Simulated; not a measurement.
# CH₄Si (triplet): correlated methods under varied settings at distance C1–H5 along a hydrogen transfer = 1.402 Å

What do other methods and options give for CH₄Si (triplet) at this geometry, and how long do they take?

Program: an electronic-structure code, Gaussian basis. Level of theory: the settings change from run to run. These are calculated values, not measurements.

2 further runs of the same task are left out: 2 that didn't finish.

### 1 What is computed

The geometry derives from fragments relaxed apart (PBE0/def2-TZVP) and kept rigid, so it is no stationary point. A hydrogen atom is moved between rigid fragments.

6 atoms, charge 0, spin multiplicity 3.

Atoms are counted from 1 here; the program's logs count them from 0.

Bond lengths: C1–H2 1.090 Å, C1–H3 1.090 Å, C1–H4 1.090 Å. Angles: H2–C1–H3 109.5°, H2–C1–H4 109.5°, H3–C1–H4 109.5°.

Geometry (Å):

```xyz
6
CH4Si
C    -2.08134    0.00000    0.00000
H    -2.44455    1.02730    0.00000
H    -2.44455   -0.51365    0.88967
H    -2.44455   -0.51365   -0.88967
H    -0.67934    0.00000    0.00000
Si    1.17765    0.00000    0.00000
```

### 2 CCSD(T) on ROHF/6-31G

Input file in.yaml:

```yaml
crystal:
  periodic: [false, false, false]
  atoms:
    - {symbol: C, position_ang: [-2.081345, 0.000000, 0.000000]}
    - {symbol: H, position_ang: [-2.444551, 1.027301, 0.000000]}
    - {symbol: H, position_ang: [-2.444551, -0.513650, 0.889668]}
    - {symbol: H, position_ang: [-2.444551, -0.513650, -0.889669]}
    - {symbol: H, position_ang: [-0.679345, 0.000000, 0.000000]}
    - {symbol: Si, position_ang: [1.177655, 0.000000, 0.000000]}
basis:
  gaussian: {orbitals: 6-31G}
magnetization: {spin_polarized: false, initial_magnetization: 2}
correlation: {method: ccsd_t, electrons: outside_noble_gas, diis_vectors: 12}
output: {forces: true}
```

The run is started by

```bash
> dft run in.yaml --threads 1 --pin off --events-out ev --progress --plain --max-ram 2393MiB
```

Standard output, shortened:

```text
Functional definition: HF
  name "HF"
  cite "Fock, Z. Phys. 61, 126 (1930) doi:10.1007/BF01340294"
  parent pbe
[...]
395 factors; integrals over basis functions are off by at most 2.5e-4 eV
[...]
mean field -8951.37987677 eV, -328.9571430081 hartree, gradient 1.8e-6 eV, S^2 2.000000; 8 other end points of the search recorded, 0 dependent functions left out
[...]
determinant -8951.37987677 eV, -328.9571430081 hartree, with singles and doubles -8955.60506265 eV, -329.1124157252 hartree
determinant -8950.80514343 eV, -328.9360219473 hartree, with singles and doubles -8955.09579559 eV, -329.0937005059 hartree
determinant -8951.37987677 eV, -328.9571430081 hartree, with singles and doubles -8955.60488892 eV, -329.1124093409 hartree
determinant -8950.80514343 eV, -328.9360219473 hartree, with singles and doubles -8955.09574155 eV, -329.0936985200 hartree
6 core orbitals not correlated: weight in the atoms' cores, before any rotation towards them, 1.000 or more for the frozen orbitals, at most 0.000 for the correlated occupied ones
reference -8951.37987677 eV, -328.9571430081 hartree; 7, 5 occupied and 17, 19 virtual orbitals, 395 factors
second order -3.36841165 eV of doubles, -0.03339902 eV of singles
cycle   1  -4.22501071 eV  change    1.4e-6 eV  update   3.1e-6
[...]
cycle   5  -4.22500778 eV  change   -1.8e-7 eV  update   2.8e-7
perturbative correction -0.08151918 eV, -0.0029957747 hartree
[...]
Total energy: -8955.68640373 eV, -329.1154049547 hartree
Atom 0 at    -2.081345     0.000000     0.000000 Å, force     2.636956     0.000017    -0.000000 eV/Å
Atom 1 at    -2.444551     1.027301     0.000000 Å, force     0.375320     0.481926     0.000000 eV/Å
Atom 2 at    -2.444551    -0.513650     0.889668 Å, force     0.375314    -0.240971     0.417372 eV/Å
Atom 3 at    -2.444551    -0.513650    -0.889669 Å, force     0.375314    -0.240971    -0.417372 eV/Å
Atom 4 at    -0.679345     0.000000     0.000000 Å, force    -4.570122    -0.000000     0.000000 eV/Å
Atom 5 at     1.177655     0.000000     0.000000 Å, force     0.807217    -0.000000     0.000000 eV/Å
Dipole moment:    -0.452342    -0.000000     0.000000 e Å
```

Run time: 1.8 s. Hardware: 1 thread of Arm Neoverse V2, shared host.

From the report: correlation -4.3065 eV; T1 0.016; largest double amplitude 0.11.

### 3 CCSD on UHF/cc-pVDZ

in.yaml, as its differences from that of step 2:

```diff
@@ -10,5 +10,6 @@
 basis:
-  gaussian: {orbitals: 6-31G}
-magnetization: {spin_polarized: false, initial_magnetization: 2}
-correlation: {method: ccsd_t, electrons: outside_noble_gas, diis_vectors: 12}
-output: {forces: true}
+  gaussian: {orbitals: cc-pVDZ}
+magnetization: {spin_polarized: true, initial_magnetization: 2}
+correlation: {method: ccsd, electrons: outside_noble_gas, diis_vectors: 12}
+accuracy: high
+scf: {lower_state_search: full}
```

The command is unchanged.

Standard output, shortened:

```text
Functional definition: HF
  name "HF"
  cite "Fock, Z. Phys. 61, 126 (1930) doi:10.1007/BF01340294"
  parent pbe
[...]
1148 factors; integrals over basis functions are off by at most 3.9e-9 eV
[...]
mean field -8952.57641211 eV, -329.0011148707 hartree, gradient 2.5e-8 eV, S^2 2.021002; 14 other end points of the search recorded, 0 dependent functions left out
determinant -8952.57641211 eV, -329.0011148707 hartree, with singles and doubles -8959.63038777 eV, -329.2603436951 hartree
determinant -8952.11802888 eV, -328.9842695979 hartree, with singles and doubles -8959.19577812 eV, -329.2443720850 hartree
determinant -8952.57641211 eV, -329.0011148707 hartree, with singles and doubles -8959.63009219 eV, -329.2603328326 hartree
determinant -8952.11802888 eV, -328.9842695979 hartree, with singles and doubles -8959.19560234 eV, -329.2443656250 hartree
6 core orbitals not correlated: weight in the atoms' cores, before any rotation towards them, 1.000 or more for the frozen orbitals, at most 0.000 for the correlated occupied ones
reference -8952.57641211 eV, -329.0011148707 hartree; 7, 5 occupied and 39, 41 virtual orbitals, 1148 factors
second order -5.90739698 eV of doubles, -0.00000000 eV of singles
cycle   1  -7.05367652 eV  change    3.6e-6 eV  update   2.3e-6
[...]
cycle  14  -7.05367301 eV  change   3.6e-10 eV  update   1.1e-9
Total energy: -8959.63008511 eV, -329.2603325725 hartree
```

Wall time 8.5 s (1 thread of Arm Neoverse V2, shared host).

From the report: ⟨S²⟩ of the determinant 2.021 (pure triplet: 2.00); correlation -7.0537 eV; T1 0.013; largest double amplitude 0.09.

### 4 CISD/STO-3G

in.yaml, as its differences from that of step 3:

```diff
@@ -10,6 +10,6 @@
 basis:
-  gaussian: {orbitals: cc-pVDZ}
-magnetization: {spin_polarized: true, initial_magnetization: 2}
-correlation: {method: ccsd, electrons: outside_noble_gas, diis_vectors: 12}
-accuracy: high
-scf: {lower_state_search: full}
+  gaussian: {orbitals: STO-3G}
+magnetization: {spin_polarized: false, initial_magnetization: 2}
+correlation: {active_space: {ras: {orbitals: [5, 2, 5], electrons: 12, max_holes: 2, max_particles: 2}, fixed_orbitals: true}}
+scf: {lower_state_search: off}
+output: {forces: true}
```

The command is unchanged.

Standard output, shortened:

```text
Functional definition: HF
  name "HF"
  cite "Fock, Z. Phys. 61, 126 (1930) doi:10.1007/BF01340294"
  parent pbe
[...]
209 factors; integrals over basis functions are off by at most 3.1e-5 eV
[...]
mean field -8847.30707101 eV, -325.1325379395 hartree, gradient 2.2e-6 eV, S^2 2.000000; 0 other end points of the search recorded, 0 dependent functions left out
reference -8847.30707101 eV, -325.1325379395 hartree; 13, 11 occupied and 5, 7 virtual orbitals, 209 factors
state -8850.13235093 eV, -325.2363650616 hartree
[...]
Total energy: -8850.13235093 eV, -325.2363650616 hartree
Atom 0 at    -2.081345     0.000000     0.000000 Å, force     4.022548    -0.004537    -0.000000 eV/Å
Atom 1 at    -2.444551     1.027301     0.000000 Å, force    -0.120812     0.683803    -0.000000 eV/Å
Atom 2 at    -2.444551    -0.513650     0.889668 Å, force    -0.120902    -0.339814     0.593737 eV/Å
Atom 3 at    -2.444551    -0.513650    -0.889669 Å, force    -0.120902    -0.339814    -0.593737 eV/Å
Atom 4 at    -0.679345     0.000000     0.000000 Å, force    -4.357364    -0.000229    -0.000000 eV/Å
Atom 5 at     1.177655     0.000000     0.000000 Å, force     0.697432     0.000592    -0.000000 eV/Å
Dipole moment:     0.273595    -0.000219    -0.000000 e Å
Checks for a lower state left out: starts, cluster_reference, orbital_swaps, neighbouring_geometries, increment
```

Wall time 0.36 s (1 thread of Arm Neoverse V2, shared host).

From the report: 3,058 determinants.

### 5 CASCI(6,8)/STO-3G

in.yaml, as its differences from that of step 4:

```diff
@@ -12,4 +12,3 @@
 magnetization: {spin_polarized: false, initial_magnetization: 2}
-correlation: {active_space: {ras: {orbitals: [5, 2, 5], electrons: 12, max_holes: 2, max_particles: 2}, fixed_orbitals: true}}
-scf: {lower_state_search: off}
-output: {forces: true}
+correlation: {active_space: {window: {electrons: 6, orbitals: 8}, fixed_orbitals: true}}
+accuracy: high
```

Launched as before.

Standard output:

```text
Functional definition: HF
  name "HF"
  cite "Fock, Z. Phys. 61, 126 (1930) doi:10.1007/BF01340294"
  parent pbe
  exchange = exact_x
  correlation = 0
287 factors; integrals over basis functions are off by at most 1.5e-8 eV
mean field evaluation 1: about -8846.8119 eV, gradient 7.3e0 eV
mean field evaluation 2: about -8846.8740 eV, gradient 7.2e0 eV
mean field evaluation 4: about -8847.2898 eV, gradient 1.0e0 eV
mean field evaluation 8: about -8847.3072 eV, gradient 6.6e-3 eV
mean field evaluation 16: about -8847.3072 eV, gradient 1.6e-3 eV
mean field evaluation 32: about -8847.3072 eV, gradient 8.0e-4 eV
mean field evaluation 64: about -8847.2000 eV, gradient 1.5e-4 eV
mean field evaluation 96: about -8847.3071 eV, gradient 2.2e-2 eV
mean field -8847.30716833 eV, -325.1325415160 hartree, gradient 1.1e-8 eV, S^2 2.000000; 10 other end points of the search recorded, 0 dependent functions left out
reference -8847.30716833 eV, -325.1325415160 hartree; 13, 11 occupied and 5, 7 virtual orbitals, 287 factors
state -8848.05966314 eV, -325.1601951901 hartree
Total energy: -8848.05966314 eV, -325.1601951901 hartree
```

It took 0.39 s on 1 thread of Arm Neoverse V2, shared host.

From the report: 1,550 determinants; active occupations 1.99, 1.98, 1.00, 1.00, 0.02, 0.01, 0.01, 0.00.

### 6 HF/cc-pVDZ

in.yaml, as its differences from that of step 5:

```diff
@@ -10,5 +10,5 @@
 basis:
-  gaussian: {orbitals: STO-3G}
+  gaussian: {orbitals: cc-pVDZ}
 magnetization: {spin_polarized: false, initial_magnetization: 2}
-correlation: {active_space: {window: {electrons: 6, orbitals: 8}, fixed_orbitals: true}}
-accuracy: high
+hamiltonian: {xc: hf}
+output: {orbitals: {seedname: orbitals}}
```

The command is unchanged.

Standard output, shortened:

```text
Functional definition: HF
  name "HF"
  cite "Fock, Z. Phys. 61, 126 (1930) doi:10.1007/BF01340294"
  parent pbe
[...]
491 factors; integrals over basis functions are off by at most 1.6e-3 eV
[...]
mean field -8952.45179870 eV, -328.9965354124 hartree, gradient 1.4e-5 eV, S^2 2.000000; 5 other end points of the search recorded, 0 dependent functions left out
reference -8952.45179870 eV, -328.9965354124 hartree; 13, 11 occupied and 39, 41 virtual orbitals, 491 factors
Total energy: -8952.45179870 eV, -328.9965354124 hartree
```

It took 0.9 s on 1 thread of Arm Neoverse V2, shared host.

### 7 BCCD(T) on ROHF/cc-pVDZ

in.yaml, as its differences from that of step 6:

```diff
@@ -12,3 +12,3 @@
 magnetization: {spin_polarized: false, initial_magnetization: 2}
-hamiltonian: {xc: hf}
-output: {orbitals: {seedname: orbitals}}
+correlation: {method: bccd_t, electrons: outside_noble_gas}
+scf: {lower_state_search: light}
```

The command is unchanged.

Standard output, shortened:

```text
Functional definition: HF
  name "HF"
  cite "Fock, Z. Phys. 61, 126 (1930) doi:10.1007/BF01340294"
  parent pbe
[...]
491 factors; integrals over basis functions are off by at most 1.6e-3 eV
[...]
mean field -8952.45179870 eV, -328.9965354124 hartree, gradient 3.0e-6 eV, S^2 2.000000; 9 other end points of the search recorded, 0 dependent functions left out
[...]
determinant -8952.45179870 eV, -328.9965354124 hartree, with singles and doubles -8959.62680272 eV, -329.2602119467 hartree
determinant -8951.89026602 eV, -328.9758994670 hartree, with singles and doubles -8959.18896987 eV, -329.2441218862 hartree
determinant -8952.45179870 eV, -328.9965354124 hartree, with singles and doubles -8959.62642915 eV, -329.2601982182 hartree
determinant -8951.89026602 eV, -328.9758994670 hartree, with singles and doubles -8959.18864168 eV, -329.2441098257 hartree
6 core orbitals not correlated: weight in the atoms' cores, before any rotation towards them, 1.000 or more for the frozen orbitals, at most 0.000 for the correlated occupied ones
reference -8952.45179870 eV, -328.9965354124 hartree; 7, 5 occupied and 39, 41 virtual orbitals, 491 factors
second order -5.95487360 eV of doubles, -0.07061765 eV of singles
cycle   1  -7.17192483 eV  change    2.7e-3 eV  update   5.3e-3
[...]
cycle   9  -7.16916706 eV  change    1.2e-6 eV  update   1.1e-5
perturbative correction -0.19731764 eV, -0.0072512894 hartree
Total energy: -8959.81828339 eV, -329.2672487317 hartree
```

Run time: 5.5 s. Hardware: 1 thread of Arm Neoverse V2, shared host.

From the report: correlation -7.3665 eV; largest double amplitude 0.09.

### 8 CCSD(T)/cc-pVDZ

in.yaml, as its differences from that of step 7:

```diff
@@ -12,3 +12,4 @@
 magnetization: {spin_polarized: false, initial_magnetization: 2}
-correlation: {method: bccd_t, electrons: outside_noble_gas}
-scf: {lower_state_search: light}
+hamiltonian: {xc: {name: B3LYP}}
+correlation: {method: ccsd_t, electrons: outside_noble_gas}
+output: {forces: true}
```

Launched as before.

Standard output, shortened:

```text
Functional definition: B3LYP
  name "B3LYP"
  cite "Stephens, Devlin, Chabalowski & Frisch, J. Phys. Chem. 98, 11623 (1994) doi:10.1021/j100096a001"
  cite "Becke, Phys. Rev. A 38, 3098 (1988) doi:10.1103/PhysRevA.38.3098"
  cite "Lee, Yang & Parr, Phys. Rev. B 37, 785 (1988) doi:10.1103/PhysRevB.37.785"
  cite "Vosko, Wilk & Nusair, Can. J. Phys. 58, 1200 (1980) doi:10.1139/p80-159"
[...]
491 factors; integrals over basis functions are off by at most 1.6e-3 eV
[...]
mean field -8976.31506217 eV, -329.8734941699 hartree, gradient 4.9e-6 eV, S^2 2.000000; 9 other end points of the search recorded, 0 dependent functions left out
[...]
6 core orbitals not correlated: weight in the atoms' cores, before any rotation towards them, 1.000 or more for the frozen orbitals, at most 0.000 for the correlated occupied ones
reference -8952.17965179 eV, -328.9865341980 hartree; 7, 5 occupied and 39, 41 virtual orbitals, 491 factors
second order -6.15351348 eV of doubles, -0.25215108 eV of singles
cycle   1  -7.05621164 eV  change   -6.6e-1 eV  update   7.3e-2
[...]
cycle  17  -7.37291137 eV  change    4.5e-8 eV  update   8.0e-8
perturbative correction -0.20726639 eV, -0.0076168992 hartree
[...]
Total energy: -8959.75982954 eV, -329.2651005924 hartree
Atom 0 at    -2.081345     0.000000     0.000000 Å, force     3.079693     0.000018    -0.000000 eV/Å
Atom 1 at    -2.444551     1.027301     0.000000 Å, force     0.291383     0.598901     0.000000 eV/Å
Atom 2 at    -2.444551    -0.513650     0.889668 Å, force     0.291377    -0.299460     0.518677 eV/Å
Atom 3 at    -2.444551    -0.513650    -0.889669 Å, force     0.291377    -0.299460    -0.518677 eV/Å
Atom 4 at    -0.679345     0.000000     0.000000 Å, force    -4.468417    -0.000000     0.000000 eV/Å
Atom 5 at     1.177655     0.000000     0.000000 Å, force     0.514588     0.000000     0.000000 eV/Å
Dipole moment:    -0.420603     0.000000     0.000000 e Å
```

It took 17 s on 1 thread of Arm Neoverse V2, shared host.

From the report: correlation -7.5802 eV; T1 0.019; largest double amplitude 0.09. The orbitals are Kohn-Sham ones, so correlation energy and T1 don't compare with those on Hartree-Fock orbitals.

### 9 BCCD/6-31G

in.yaml, as its differences from that of step 8:

```diff
@@ -10,6 +10,7 @@
 basis:
-  gaussian: {orbitals: cc-pVDZ}
+  gaussian: {orbitals: 6-31G}
 magnetization: {spin_polarized: false, initial_magnetization: 2}
-hamiltonian: {xc: {name: B3LYP}}
-correlation: {method: ccsd_t, electrons: outside_noble_gas}
+hamiltonian: {xc: {name: PBE0}}
+correlation: {method: bccd, electrons: outside_noble_gas}
+accuracy: high
 output: {forces: true}
```

Same command.

Standard output, shortened:

```text
Functional definition: PBE0
  name "PBE0"
  cite "Adamo & Barone, J. Chem. Phys. 110, 6158 (1999) doi:10.1063/1.478522"
  cite "Perdew, Burke & Ernzerhof, Phys. Rev. Lett. 77, 3865 (1996) doi:10.1103/PhysRevLett.77.3865"
  parent pbe
[...]
697 factors; integrals over basis functions are off by at most 7.8e-9 eV
[...]
mean field -8970.06782481 eV, -329.6439124314 hartree, gradient 1.2e-8 eV, S^2 2.000000; 7 other end points of the search recorded, 0 dependent functions left out
[...]
6 core orbitals not correlated: weight in the atoms' cores, before any rotation towards them, 1.000 or more for the frozen orbitals, at most 0.000 for the correlated occupied ones
reference -8951.20868857 eV, -328.9508519579 hartree; 7, 5 occupied and 17, 19 virtual orbitals, 697 factors
second order -3.47252740 eV of doubles, -0.14939251 eV of singles
cycle   1  -4.06501216 eV  change   -4.5e-1 eV  update   6.7e-2
[...]
cycle  30  -4.35101957 eV  change   7.0e-11 eV  update  9.3e-10
[...]
Total energy: -8955.55970815 eV, -329.1107489779 hartree
Atom 0 at    -2.081345     0.000000     0.000000 Å, force     2.700838     0.000017    -0.000000 eV/Å
Atom 1 at    -2.444551     1.027301     0.000000 Å, force     0.385386     0.441083     0.000000 eV/Å
Atom 2 at    -2.444551    -0.513650     0.889668 Å, force     0.385381    -0.220550     0.382001 eV/Å
Atom 3 at    -2.444551    -0.513650    -0.889669 Å, force     0.385381    -0.220550    -0.382001 eV/Å
Atom 4 at    -0.679345     0.000000     0.000000 Å, force    -4.705900    -0.000000    -0.000000 eV/Å
Atom 5 at     1.177655     0.000000     0.000000 Å, force     0.848913    -0.000000    -0.000000 eV/Å
Dipole moment:    -0.448354     0.000000     0.000000 e Å
```

It took 15 s on 1 thread of Arm Neoverse V2, shared host.

From the report: correlation -4.3510 eV; largest double amplitude 0.10.

### 10 The runs in one table

Where basis and cores are those of an earlier UCCSDT(Q)/cc-pVDZ run (-8959.8559 eV), and the state is the same kind, the miss against it is given.

```tsv
level	correlated	functions	energy (eV)	from UCCSDT(Q) (meV)	time
CCSD(T) on ROHF/6-31G	outside noble gas	30	-8955.6864		1.8 s
CCSD on UHF/cc-pVDZ	outside noble gas	52	-8959.6301	225.8	8.5 s
CISD/STO-3G	valence	18	-8850.1324		0.36 s
CASCI(6,8)/STO-3G		18	-8848.0597		0.39 s
HF/cc-pVDZ		52	-8952.4518	7404.1	0.9 s
BCCD(T) on ROHF/cc-pVDZ	outside noble gas	52	-8959.8183	37.6	5.5 s
CCSD(T)/cc-pVDZ (on B3LYP orbitals)	outside noble gas	52	-8959.7598	96.1	17 s
BCCD/6-31G (on PBE0 orbitals)	outside noble gas	30	-8955.5597		15 s
```

### 11 What came out

| quantity | value |
| --- | --- |
| runs | 8 |
| quickest | CISD/STO-3G, 0.36 s |
| slowest | CCSD(T)/cc-pVDZ (on B3LYP orbitals), 17 s |

What this shows: Total energies in different bases, with other cores or another treatment of relativity can't be set against each other. CCSD(T)/cc-pVDZ (on B3LYP orbitals) took 46 times as long as CISD/STO-3G; the jobs differ in more than the method. Among the correlated runs with a miss given, it spans +38 to +226 meV. Hartree-Fock, CASSCF and CASCI lack dynamic correlation by design. Cores frozen from Kohn-Sham orbitals shift the total energy.
